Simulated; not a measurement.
# NaH₂− (singlet): from Hartree-Fock to the top rungs at angle H2–Na1–H3 = 70.3°, aug-cc-pVTZ

Aim: climb from Hartree-Fock through coupled cluster for NaH₂− (singlet) at one geometry and basis, and see what each rung misses.

Computed with an electronic-structure code, Gaussian basis. Level: aug-cc-pVTZ, core rule «outside noble gas», up to 5 orbitals frozen.

Plan: UHF; CCSD(T) on RHF; CCSD(T) on UHF; BCCD(T) on RHF; CCSDT(Q) on RHF; CCSDT(Q) on UHF; Full CI.

17 further runs of the same task are left out: 7 for a known fault of the program, 8 that didn't finish, 2 set aside as unsound or not needed. Runs told in other sessions of the task aren't counted.

## (1) The system

The geometry derives from a PBE0/def2-TZVPD stationary point (not a proven minimum). One angle is set to the value named; bond lengths are kept.

3 atoms, charge -1, spin multiplicity 1.

Atoms are counted from 1 here; the program's logs count them from 0.

Bond lengths: Na1–H2 2.066 Å, Na1–H3 2.066 Å. Angles: H2–Na1–H3 70.3°.

Coordinates:

```xyz
3

Na   -0.1362    0.0000    0.0000
H     1.5529    0.0000   -1.1893
H     1.5529    0.0000    1.1893
```

In the tables R marks a restricted determinant and U an unrestricted one; energies count from the table's Hartree-Fock row.

## (2) UHF

in.yaml

```yaml
crystal:
  periodic: [false, false, false]
  atoms:
    - {symbol: Na, position_ang: [-0.136167, 0.000000, 0.000000]}
    - {symbol: H, position_ang: [1.552897, 0.000000, -1.189297]}
    - {symbol: H, position_ang: [1.552897, 0.000000, 1.189297]}
basis:
  gaussian: {orbitals: aug-cc-pVTZ}
total_charge: -1
magnetization: {spin_polarized: true, initial_magnetization: 0}
hamiltonian: {xc: hf}
output: {orbitals: {seedname: orbitals}}
```

Launch:

```console
> dft run in.yaml --threads 1 --pin off --events-out ev --progress --plain --max-ram 2393MiB
```

The log of the run:

```text
Functional definition: HF
  name "HF"
  cite "Fock, Z. Phys. 61, 126 (1930) doi:10.1007/BF01340294"
  parent pbe
  exchange = exact_x
  correlation = 0
514 factors; their error is unknown
mean field evaluation 1: about -4431.8615 eV, gradient 4.3e0 eV
mean field evaluation 2: about -4432.1509 eV, gradient 8.3e-1 eV
mean field evaluation 4: about -4432.1774 eV, gradient 9.4e-2 eV
mean field evaluation 8: about -4432.3547 eV, gradient 6.3e-6 eV
mean field evaluation 16: about -4432.4012 eV, gradient 4.9e-1 eV
mean field evaluation 32: about -4432.7616 eV, gradient 3.6e-2 eV
mean field evaluation 64: about -4432.7617 eV, gradient 8.4e-5 eV
mean field evaluation 96: about -4432.7620 eV, gradient 1.7e-2 eV
mean field evaluation 128: about -4432.7609 eV, gradient 2.6e-2 eV
mean field evaluation 160: about -4432.7616 eV, gradient 2.8e-2 eV
mean field evaluation 192: about -4432.7167 eV, gradient 3.4e-1 eV
mean field evaluation 224: about -4432.0623 eV, gradient 4.2e-1 eV
mean field evaluation 256: about -4432.1820 eV, gradient 6.0e-1 eV
mean field evaluation 288: about -4432.7617 eV, gradient 6.7e-4 eV
mean field evaluation 320: about -4432.2793 eV, gradient 3.1e-1 eV
mean field evaluation 352: about -4432.7622 eV, gradient 6.7e-6 eV
mean field -4432.76215283 eV, -162.9010044825 hartree, gradient 6.7e-6 eV, S^2 1.075768; 11 other end points of the search recorded, 0 dependent functions left out
reference -4432.76215283 eV, -162.9010044825 hartree; 7, 7 occupied and 89, 89 virtual orbitals, 514 factors
Total energy: -4432.76215283 eV, -162.9010044825 hartree
```

It took 6 s on 1 thread of AMD EPYC 7B13, shared host.

From the report: ⟨S²⟩ of the determinant 1.076 (pure singlet: 0.00). The determinant of HF (⟨S²⟩ 1.08) is far from a pure spin state, so its energy mixes those of several spin states; that is harmless only where they are near-degenerate.

The unrestricted solution breaks the spin symmetry, so the restricted determinant is unstable here.

## (3) CCSD(T) on RHF

in.yaml: that of step 2 with these lines changed.

```diff
@@ -9,4 +9,4 @@
 total_charge: -1
-magnetization: {spin_polarized: true, initial_magnetization: 0}
-hamiltonian: {xc: hf}
-output: {orbitals: {seedname: orbitals}}
+magnetization: {spin_polarized: false}
+correlation: {method: ccsd_t, electrons: outside_noble_gas}
+output: {forces: true}
```

Same command.

The log of the run, shortened:

```text
Functional definition: HF
  name "HF"
  cite "Fock, Z. Phys. 61, 126 (1930) doi:10.1007/BF01340294"
  parent pbe
[...]
515 factors; integrals over basis functions are off by at most 8.4e-4 eV
[...]
mean field -4432.35498868 eV, -162.8860414758 hartree, gradient 2.2e-6 eV, S^2 0.000000; 0 other end points of the search recorded, 0 dependent functions left out; unrestricted orbitals would lower it
5 core orbitals not correlated: weight in the atoms' cores, before any rotation towards them, 1.000 or more for the frozen orbitals, at most 0.000 for the correlated occupied ones
reference -4432.35498868 eV, -162.8860414758 hartree; 2, 2 occupied and 89, 89 virtual orbitals, 515 factors
second order -1.70141008 eV of doubles, -0.00000000 eV of singles
cycle   1  -2.02149082 eV  change   -3.2e-1 eV  update   6.7e-2
[...]
cycle  19  -2.24445283 eV  change   -2.2e-7 eV  update   7.4e-7
perturbative correction -0.02854820 eV, -0.0010491272 hartree
[...]
Total energy: -4434.62798972 eV, -162.9695727232 hartree
Atom 0 at    -0.136167     0.000000     0.000000 Å, force     0.626937     0.000000     0.000000 eV/Å
Atom 1 at     1.552897     0.000000    -1.189297 Å, force    -0.313468     0.000000    -0.962231 eV/Å
Atom 2 at     1.552897     0.000000     1.189297 Å, force    -0.313468    -0.000000     0.962231 eV/Å
Dipole moment:    -2.008805     0.000000     0.000000 e Å
```

It took 5.5 s on 1 thread of AMD EPYC 7B13, shared host; peak memory 0.39 GiB.

From the report: correlation -2.2730 eV; T1 0.039; largest double amplitude 0.03.

## (4) CCSD(T) on UHF

in.yaml: that of step 3 with these lines changed.

```diff
@@ -9,3 +9,3 @@
 total_charge: -1
-magnetization: {spin_polarized: false}
+magnetization: {spin_polarized: true, initial_magnetization: 0}
 correlation: {method: ccsd_t, electrons: outside_noble_gas}
```

Same command.

The log of the run, shortened:

```text
Functional definition: HF
  name "HF"
  cite "Fock, Z. Phys. 61, 126 (1930) doi:10.1007/BF01340294"
  parent pbe
[...]
515 factors; integrals over basis functions are off by at most 8.4e-4 eV
[...]
mean field -4432.76248765 eV, -162.9010167866 hartree, gradient 8.9e-8 eV, S^2 1.075766; 37 other end points of the search recorded, 0 dependent functions left out
determinant -4432.76248765 eV, -162.9010167866 hartree, with singles and doubles -4434.16857479 eV, -162.9526895360 hartree
determinant -4432.76205076 eV, -162.9010007314 hartree, with singles and doubles -4434.15687064 eV, -162.9522594167 hartree
determinant -4432.44088678 eV, -162.8891981727 hartree, with singles and doubles -4434.61236211 eV, -162.9689984195 hartree
determinant -4432.35498868 eV, -162.8860414758 hartree, with singles and doubles -4434.70809601 eV, -162.9725165751 hartree
[...]
5 core orbitals not correlated: weight in the atoms' cores, before any rotation towards them, 1.000 or more for the frozen orbitals, at most 0.000 for the correlated occupied ones
reference -4432.35498868 eV, -162.8860414758 hartree; 2, 2 occupied and 89, 89 virtual orbitals, 515 factors
second order -1.70141009 eV of doubles, -0.00000000 eV of singles
cycle   1  -2.24445445 eV  change   -2.3e-6 eV  update   5.1e-6
[...]
cycle   5  -2.24445243 eV  change    6.2e-7 eV  update   4.9e-7
perturbative correction -0.02854816 eV, -0.0010491254 hartree
[...]
Total energy: -4434.62798926 eV, -162.9695727066 hartree
Atom 0 at    -0.136167     0.000000     0.000000 Å, force     0.626937    -0.000000    -0.000000 eV/Å
Atom 1 at     1.552897     0.000000    -1.189297 Å, force    -0.313469     0.000000    -0.962231 eV/Å
Atom 2 at     1.552897     0.000000     1.189297 Å, force    -0.313469     0.000000     0.962231 eV/Å
Dipole moment:    -2.008806     0.000000     0.000000 e Å
```

Run time: 68 s. Hardware: 1 thread of AMD EPYC 7B13, shared host; peak memory 0.78 GiB.

From the report: ⟨S²⟩ of the determinant 0.000 (pure singlet: 0.00); correlation -2.2730 eV; T1 0.039; largest double amplitude 0.03.

## (5) BCCD(T) on RHF

in.yaml: that of step 4 with these lines changed.

```diff
@@ -9,4 +9,3 @@
 total_charge: -1
-magnetization: {spin_polarized: true, initial_magnetization: 0}
-correlation: {method: ccsd_t, electrons: outside_noble_gas}
-output: {forces: true}
+magnetization: {spin_polarized: false}
+correlation: {method: bccd_t, electrons: outside_noble_gas}
```

The command is unchanged.

The log of the run, shortened:

```text
Functional definition: HF
  name "HF"
  cite "Fock, Z. Phys. 61, 126 (1930) doi:10.1007/BF01340294"
  parent pbe
[...]
515 factors; integrals over basis functions are off by at most 8.4e-4 eV
[...]
mean field -4432.35498868 eV, -162.8860414758 hartree, gradient 2.2e-6 eV, S^2 0.000000; 0 other end points of the search recorded, 0 dependent functions left out; unrestricted orbitals would lower it
5 core orbitals not correlated: weight in the atoms' cores, before any rotation towards them, 1.000 or more for the frozen orbitals, at most 0.000 for the correlated occupied ones
reference -4432.35498868 eV, -162.8860414758 hartree; 2, 2 occupied and 89, 89 virtual orbitals, 515 factors
second order -1.70141008 eV of doubles, -0.00000000 eV of singles
cycle   1  -2.02666310 eV  change   -3.3e-1 eV  update   6.7e-2
[...]
cycle  17  -2.23982723 eV  change   -1.8e-6 eV  update   2.5e-6
perturbative correction -0.03110826 eV, -0.0011432076 hartree
Total energy: -4434.62592417 eV, -162.9694968159 hartree
```

Run time: 1.9 s. Hardware: 1 thread of AMD EPYC 7B13, shared host; peak memory 0.29 GiB.

From the report: correlation -2.2709 eV; largest double amplitude 0.03.

## (6) CCSDT(Q) on RHF

in.yaml: that of step 5 with these lines changed.

```diff
@@ -10,2 +10,2 @@
 magnetization: {spin_polarized: false}
-correlation: {method: bccd_t, electrons: outside_noble_gas}
+correlation: {method: ccsdt_q, electrons: outside_noble_gas}
```

Same command.

The log of the run, shortened:

```text
Functional definition: HF
  name "HF"
  cite "Fock, Z. Phys. 61, 126 (1930) doi:10.1007/BF01340294"
  parent pbe
[...]
1076 factors; integrals over basis functions are off by at most 2.1e-7 eV
[...]
mean field -4432.35500225 eV, -162.8860419746 hartree, gradient 6.9e-6 eV, S^2 0.000000; 0 other end points of the search recorded, 0 dependent functions left out; unrestricted orbitals would lower it
5 core orbitals not correlated: weight in the atoms' cores, before any rotation towards them, 1.000 or more for the frozen orbitals, at most 0.000 for the correlated occupied ones
reference -4432.35500225 eV, -162.8860419746 hartree; 2, 2 occupied and 89, 89 virtual orbitals, 1076 factors
second order -1.70142263 eV of doubles, -0.00000000 eV of singles
cycle   1  -2.02147594 eV  change   -3.2e-1 eV  update   7.0e-2
[...]
cycle  22  -2.28353446 eV  change    2.9e-8 eV  update   3.9e-7
perturbative correction -0.00178624 eV, -0.0000656430 hartree
Total energy: -4434.64032295 eV, -162.9700259611 hartree
```

Wall time 17 s (1 thread of AMD EPYC 7B13, shared host); peak memory 0.46 GiB.

From the report: correlation -2.2853 eV; T1 0.040; largest double amplitude 0.04.

## (7) CCSDT(Q) on UHF

in.yaml: that of step 6 with these lines changed.

```diff
@@ -9,3 +9,3 @@
 total_charge: -1
-magnetization: {spin_polarized: false}
+magnetization: {spin_polarized: true, initial_magnetization: 0}
 correlation: {method: ccsdt_q, electrons: outside_noble_gas}
```

Launched as before.

The log of the run, shortened:

```text
Functional definition: HF
  name "HF"
  cite "Fock, Z. Phys. 61, 126 (1930) doi:10.1007/BF01340294"
  parent pbe
[...]
1076 factors; integrals over basis functions are off by at most 2.1e-7 eV
[...]
mean field -4432.76250199 eV, -162.9010173137 hartree, gradient 2.4e-6 eV, S^2 1.075768; 37 other end points of the search recorded, 0 dependent functions left out
determinant -4432.76250199 eV, -162.9010173137 hartree, with singles and doubles -4434.16859579 eV, -162.9526903078 hartree
determinant -4432.76206517 eV, -162.9010012611 hartree, with singles and doubles -4434.15689428 eV, -162.9522602852 hartree
determinant -4432.44090090 eV, -162.8891986917 hartree, with singles and doubles -4434.61238489 eV, -162.9689992566 hartree
determinant -4432.35500225 eV, -162.8860419746 hartree, with singles and doubles -4434.70811739 eV, -162.9725173608 hartree
[...]
determinant -4432.76206517 eV, -162.9010012611 hartree, with singles and doubles -4434.10330117 eV, -162.9502907750 hartree
determinant -4432.44090090 eV, -162.8891986917 hartree, with singles and doubles -4434.58357551 eV, -162.9679405311 hartree
determinant -4432.35500225 eV, -162.8860419746 hartree, with singles and doubles -4434.59945463 eV, -162.9685240782 hartree
5 core orbitals not correlated: weight in the atoms' cores, before any rotation towards them, 1.000 or more for the frozen orbitals, at most 0.000 for the correlated occupied ones
reference -4432.35500225 eV, -162.8860419746 hartree; 2, 2 occupied and 89, 89 virtual orbitals, 1076 factors
second order -1.70142268 eV of doubles, -0.00000000 eV of singles
cycle   1  -2.02147600 eV  change   -3.2e-1 eV  update   7.0e-2
[...]
cycle  22  -2.28353445 eV  change   -1.1e-8 eV  update   3.9e-7
perturbative correction -0.00178624 eV, -0.0000656430 hartree
Total energy: -4434.64032294 eV, -162.9700259607 hartree
```

It took 2.9 min on 1 thread of AMD EPYC 7B13, shared host; peak memory 1.3 GiB.

From the report: ⟨S²⟩ of the determinant 0.000 (pure singlet: 0.00); correlation -2.2853 eV; T1 0.040; largest double amplitude 0.04.

## (8) Full CI

in.yaml: that of step 7 with these lines changed.

```diff
@@ -9,3 +9,2 @@
 total_charge: -1
-magnetization: {spin_polarized: true, initial_magnetization: 0}
-correlation: {method: ccsdt_q, electrons: outside_noble_gas}
+correlation: {method: fci, electrons: outside_noble_gas}
```

The command is unchanged.

The log of the run:

```text
Functional definition: HF
  name "HF"
  cite "Fock, Z. Phys. 61, 126 (1930) doi:10.1007/BF01340294"
  parent pbe
  exchange = exact_x
  correlation = 0
1076 factors; integrals over basis functions are off by at most 2.1e-7 eV
mean field evaluation 1: about -4432.0296 eV, gradient 6.1e0 eV
mean field evaluation 2: about -4432.0370 eV, gradient 6.1e0 eV
mean field evaluation 4: about -4432.3488 eV, gradient 4.7e-1 eV
mean field evaluation 8: about -4432.3550 eV, gradient 1.6e-3 eV
mean field -4432.35500225 eV, -162.8860419746 hartree, gradient 6.9e-6 eV, S^2 0.000000; 0 other end points of the search recorded, 0 dependent functions left out; unrestricted orbitals would lower it
5 core orbitals not correlated: weight in the atoms' cores, before any rotation towards them, 1.000 or more for the frozen orbitals, at most 0.000 for the correlated occupied ones
reference -4432.35500225 eV, -162.8860419746 hartree; 2, 2 occupied and 89, 89 virtual orbitals, 1076 factors
state -4434.63915345 eV, -162.9699829828 hartree
Total energy: -4434.63915345 eV, -162.9699829828 hartree
```

Run time: 68 s. Hardware: 1 thread of AMD EPYC 7B13, shared host; peak memory 0.84 GiB.

From the report: 4,240,449 determinants, symmetry A1.

## (9) How many determinants matter

Natural occupations of the FCI state about the gap (report; correlated orbitals 1 to 10): 1.908, 1.878, 0.082, 0.070, 0.011, 0.011, 0.010, 0.009, 0.008, 0.004. The count of effectively unpaired electrons, Σ n²(2 − n)², is 0.13; a single determinant of this spin has 0.

## (10) The ladder

The yardstick is full CI for this spin, exact in this basis with these frozen cores. Rows without a time are mean-field rows or come out of runs for another level: lower rungs of the coupled-cluster runs, or the Hartree-Fock search. The times of RCCSD(T) include forces.

Differences are taken before rounding.

```csv
method,energy from the lowest RHF (kcal/mol),from FCI (kcal/mol),time
RHF,0.00,+52.67,
UHF,-9.39,+43.28,6 s
RMP2,-39.24,+13.44,
RCCSD,-51.76,+0.92,
RCCSD(T),-52.42,+0.26,5.5 s
BCCD(T),-52.37,+0.31,1.9 s
RCCSDT,-52.66,+0.01,
RCCSDT(Q),-52.70,-0.03,17 s
FCI,-52.67,0,68 s
```

Among the levels timed on like hardware and quicker than the yardstick, those that no quicker one beats, quickest first: BCCD(T) (1.9 s, +0.31 kcal/mol); RCCSD(T) (5.5 s, +0.26 kcal/mol); RCCSDT(Q) (17 s, -0.03 kcal/mol).

Not comparable, so not listed: CCSD(T) on UHF; CCSDT(Q) on UHF (they don't share determinant, frozen orbitals or solution with the rows shown, or repeat one).

## (11) Results

| quantity | value |
| --- | --- |
| FCI from the RHF energy | -2.2842 eV |
| RMP2 from FCI | +13.44 kcal/mol |
| RCCSD from FCI | +0.92 kcal/mol |
| RCCSD(T) from FCI | +0.26 kcal/mol |
| RCCSDT(Q) from FCI | -0.03 kcal/mol |
| levels within 1 kcal/mol (43 meV) | RCCSD, RCCSD(T), BCCD(T), RCCSDT, RCCSDT(Q) |
| T1 diagnostic | 0.039 |
| effectively unpaired electrons | 0.13 |

What this shows: RCCSD(T) misses by +0.26 kcal/mol, 0.5 % of the correlation energy. One determinant dominates. These misses are within one basis, not against nature.

RCCSDT(Q) reaches 0.03 kcal/mol from the reference in 17 s, where FCI took 68 s; the quickest level in the cost chart, BCCD(T), takes 1.9 s and misses by 0.31 kcal/mol.
